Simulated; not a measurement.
Q: CdSe (zinc blende, F-43m) is relaxed with plane-wave PAW PBE. What lattice parameters of the conventional cell result?

A: a = 6.196 Å.

Q: Is it a metal or does it have a gap at this level?

A: A gap of 0.49 eV, direct.

Measured, for comparison: gap (eV) 1.77 [0 K or low temperature; as given in arXiv:1206.3780] against 0.49; a (Å) 6.077 [room temperature; as given in arXiv:1206.3780] against 6.196. The calculation is for a static lattice.

Symmetry was held in the PBE relaxation; phonons on a q-mesh show no instability. Spin–orbit coupling is left out.

Potentials: the later of the program's two PAW sets.
